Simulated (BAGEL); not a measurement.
# C2H4O (oxirane): HF/STO-3G (density fitting with qzvpp-jkfit)

Aim: the vertical electron affinity of C2H4O (oxirane) at HF/STO-3G (density fitting with qzvpp-jkfit), from 2 runs. 

The calculation is run with BAGEL 1.2.2.

2 further runs of the same task are left out: 1 that didn't finish, 1 set aside as unsound or not needed. Runs told in other sessions of the task aren't counted.

**What is known from experiment.**

Oxirane is a three-membered ring of two CH$_2$ groups bridged by oxygen, with $C_{2v}$ symmetry; its $b$ axis is the twofold axis through the oxygen atom, its $a$ axis runs along the C–C direction, and its $c$ axis is normal to the ring [3]. The ground-state rotational constants of the main isotopologue, from millimetre and submillimetre spectra of the room-temperature gas, are $A = 25483.86273(9)$, $B = 22120.87303(7)$ and $C = 14097.82581(8)$ MHz in the A reduction, representation I$^r$ [1]. Figures in parentheses are one standard deviation in the last digits, here and below.

The same reduction and representation serve for two rarer species observed in natural abundance. With one $^{13}$C the constants are $A = 25291.99778(17)$, $B = 21597.97459(13)$ and $C = 13825.77925(14)$ MHz; with $^{18}$O they are $A = 23992.43450(20)$, $B = 22121.17197(14)$ and $C = 13628.24006(9)$ MHz [1]. Because oxygen lies on the $b$ axis, its substitution lowers $A$ and $C$ but leaves $B$ within 0.3 MHz of the main species.

Deuterated samples were synthesized, and their constants are given in the S reduction, representation III$^l$. For c-C$_2$H$_3$DO they are $A = 24252.67022(4)$, $B = 19905.49384(4)$ and $C = 13327.59208(5)$ MHz [2]. For c-CD$_2$CH$_2$O, with both deuterium atoms on one carbon, they are $A = 23062.78667(4)$, $B = 18013.45132(3)$ and $C = 12727.73591(3)$ MHz [3]. For the main species, changing the reduction or representation moves the constants by up to a few hundredths of a megahertz [1], far more than the fit uncertainties, so the convention has to be matched before the last digits are compared.

All these constants include zero-point vibration, which typically places them below the values for the static equilibrium structure by something of the order of 1%.

The dipole moment of the main isotopologue lies along $b$ and is 1.90 D [1][2][3]. All three papers take it from one earlier measurement, raised by 0.02 D to follow a newer reference value for the dipole of OCS.

Sources

[1] "Rotational spectroscopy of isotopic oxirane, $c$-C$_2$H$_4$O" (2022, arXiv:2201.09266)
[2] "Rotational spectroscopy of mono-deuterated oxirane ($c$-C$_2$H$_3$DO) and its detection towards IRAS 16293$-$2422 B" (2022, arXiv:2209.01414)
[3] "Rotational spectroscopy of oxirane-\textit{2,2}-$d_2$, $c$-CD$_2$CH$_2$O, and its tentative detection toward IRAS 16293$-$2422~B" (2023, arXiv:2304.12045)

The runs below aren't set against these values.

### 1 Starting point

The species is C2H4O (7 atoms), meant as a singlet with charge 0. SMILES: `C1CO1`. The shape is that of a PBE0-D4/def2-TZVP optimisation.

Bond lengths: C1–C2 1.458 Å, C1–O3 1.416 Å, C2–O3 1.416 Å, C1–H4 1.087 Å, C1–H5 1.087 Å, C2–H6 1.087 Å, C2–H7 1.087 Å. Some angles: C1–C2–O3 59.0°, C2–C1–O3 59.0°, C1–O3–C2 62.0°, C1–C2–H6 119.5°, C1–C2–H7 119.5°, O3–C2–H6 115.3°, O3–C2–H7 115.3°, C2–C1–H4 119.5°, C2–C1–H5 119.5°, O3–C1–H4 115.3°.

### 2 A single-point energy at HF/STO-3G (density fitting with qzvpp-jkfit)

Contents of calc.json:

```json
{ "bagel" : [

{
  "title" : "molecule",
  "basis" : "sto-3g",
  "df_basis" : "qzvpp-jkfit",
  "angstrom" : true,
  "geometry" : [
    { "atom" : "C", "xyz" : [      -0.604500,      -0.272900,      -0.303700 ] },
    { "atom" : "C", "xyz" : [       0.650000,       0.164200,       0.297000 ] },
    { "atom" : "O", "xyz" : [      -0.339900,       1.100600,      -0.086300 ] },
    { "atom" : "H", "xyz" : [      -0.619200,      -0.584700,      -1.344900 ] },
    { "atom" : "H", "xyz" : [      -1.378400,      -0.703100,       0.326900 ] },
    { "atom" : "H", "xyz" : [       0.797000,       0.054800,       1.368500 ] },
    { "atom" : "H", "xyz" : [       1.556200,       0.173200,      -0.303300 ] }
  ]
},

{
  "title" : "hf"
},

{
  "title" : "print",
  "file" : "orbitals.molden",
  "orbitals" : true
}

]}
```

Command:

```sh
$ BAGEL_NUM_THREADS=1 BAGEL calc.json > calc.out
```

Standard output:

```text
* using 1 threads per process

  ===============================================================
  ===============================================================

  *** Geometry ***

  { "atom" : "C", "xyz" : [     -1.142339,     -0.515706,     -0.573910 ] },
  { "atom" : "C", "xyz" : [      1.228322,      0.310293,      0.561249 ] },
  { "atom" : "O", "xyz" : [     -0.642318,      2.079833,     -0.163083 ] },
  { "atom" : "H", "xyz" : [     -1.170118,     -1.104923,     -2.541493 ] },
  { "atom" : "H", "xyz" : [     -2.604798,     -1.328666,      0.617751 ] },
  { "atom" : "H", "xyz" : [      1.506112,      0.103557,      2.586090 ] },
  { "atom" : "H", "xyz" : [      2.940792,      0.327301,     -0.573154 ] },

  Number of auxiliary basis functions:      299

  Since a DF basis is specified, we compute 2- and 3-index integrals:
    o Being stored without compression. Storage requirement is 0.001 GB

  Number of basis functions:       19
  Number of electrons      :       24

    * METHOD: MOLECULE                             0.06

  *** RHF ***

  === Nuclear Repulsion ===
    75.7073980979

      * DIIS with orbital gradients will be used.

  === RHF iteration (sto-3g) ===
      0       -150.85274462          0.02595124           0.00
      1       -150.91785932          0.01018374           0.00
      2       -150.92694454          0.00143204           0.00
      3       -150.92737040          0.00011899           0.00
      4       -150.92737419          0.00002872           0.00
      5       -150.92737439          0.00000620           0.00
      6       -150.92737440          0.00000089           0.00
      7       -150.92737440          0.00000019           0.00
      8       -150.92737440          0.00000003           0.00
      9       -150.92737440          0.00000001           0.00
    * SCF iteration converged.

    * Permanent dipole moment:
           (   -0.168971,     0.538101,    -0.038661) a.u.

    * METHOD: HF                                   0.08

    * METHOD: PRINT                                0.00

  ===============================================================
```

It took 0.26 s on 1 thread of Arm Neoverse V1, shared host.

### 3 The doublet anion at the same level

Contents of job.json:

```json
{ "bagel": [

{
  "title": "molecule",
  "basis": "sto-3g",
  "df_basis": "qzvpp-jkfit",
  "angstrom": true,
  "geometry": [
    { "atom": "C", "xyz": [   -0.604500,   -0.272900,   -0.303700 ] },
    { "atom": "C", "xyz": [    0.650000,    0.164200,    0.297000 ] },
    { "atom": "O", "xyz": [   -0.339900,    1.100600,   -0.086300 ] },
    { "atom": "H", "xyz": [   -0.619200,   -0.584700,   -1.344900 ] },
    { "atom": "H", "xyz": [   -1.378400,   -0.703100,    0.326900 ] },
    { "atom": "H", "xyz": [    0.797000,    0.054800,    1.368500 ] },
    { "atom": "H", "xyz": [    1.556200,    0.173200,   -0.303300 ] }
  ]
},
{
  "title": "uhf",
  "charge": -1,
  "nopen": 1
},
{
  "title": "print",
  "file": "orbitals.molden",
  "orbitals": true
}

]}
```

Command:

```sh
$ BAGEL_NUM_THREADS=1 BAGEL job.json > job.out
```

Standard output:

```text
* using 1 threads per process

  ===============================================================
  ===============================================================

  *** Geometry ***

  { "atom" : "C", "xyz" : [     -1.142339,     -0.515706,     -0.573910 ] },
  { "atom" : "C", "xyz" : [      1.228322,      0.310293,      0.561249 ] },
  { "atom" : "O", "xyz" : [     -0.642318,      2.079833,     -0.163083 ] },
  { "atom" : "H", "xyz" : [     -1.170118,     -1.104923,     -2.541493 ] },
  { "atom" : "H", "xyz" : [     -2.604798,     -1.328666,      0.617751 ] },
  { "atom" : "H", "xyz" : [      1.506112,      0.103557,      2.586090 ] },
  { "atom" : "H", "xyz" : [      2.940792,      0.327301,     -0.573154 ] },

  Number of auxiliary basis functions:      299

  Since a DF basis is specified, we compute 2- and 3-index integrals:
    o Being stored without compression. Storage requirement is 0.001 GB

  Number of basis functions:       19
  Number of electrons      :       24

    * METHOD: MOLECULE                             0.06

  *** Open-shell HF ***

  === Nuclear Repulsion ===
    75.7073980979

      * DIIS with orbital gradients will be used.

  === UHF iteration (sto-3g) ===
      0       -150.41559555          0.04718439           0.01
      1       -150.49998329          0.01501512           0.01
      2       -150.50750123          0.00439842           0.01
      3       -150.50853405          0.00104783           0.01
      4       -150.50879904          0.00013653           0.01
      5       -150.50882512          0.00003753           0.01
      6       -150.50883180          0.00001207           0.01
      7       -150.50883327          0.00000935           0.01
      8       -150.50883342          0.00000747           0.01
      9       -150.50883376          0.00000238           0.01
     10       -150.50883378          0.00000022           0.01
     11       -150.50883378          0.00000011           0.01
     12       -150.50883378          0.00000007           0.01
     13       -150.50883378          0.00000002           0.01
     14       -150.50883378          0.00000001           0.01
    * SCF iteration converged.

    * S^2 (UHF) is 0.7777

    * Permanent dipole moment:
           (   -0.020172,     0.064087,    -0.004611) a.u.

    * METHOD: UHF                                  0.14

    * METHOD: PRINT                                0.00

  ===============================================================
```

Wall time 0.32 s (1 thread of Arm Neoverse V1, shared host).

### 4 Outcome

At HF/STO-3G (density fitting with qzvpp-jkfit):

```
                                         quantity          value
                      singlet C2H4O: total energy  -150.92737 Eh
                     singlet C2H4O: dipole moment         1.44 D
                       singlet C2H4O: HOMO energy       -9.94 eV
                       singlet C2H4O: LUMO energy       12.58 eV
                     singlet C2H4O: HOMO–LUMO gap       22.52 eV
                      doublet anion: total energy  -150.50883 Eh
                              doublet anion: ⟨S²⟩          0.778
vertical electron affinity (to the doublet anion)     -11.389 eV
```

The anion lies 11.39 eV (1099 kJ/mol) above the neutral: the electron isn't bound at this level, and such a value depends on the basis. Without diffuse functions anions come out too high. Hartree–Fock misses the correlation that binds many anions. In a minimal basis such a difference can be off by several eV, whatever the method.
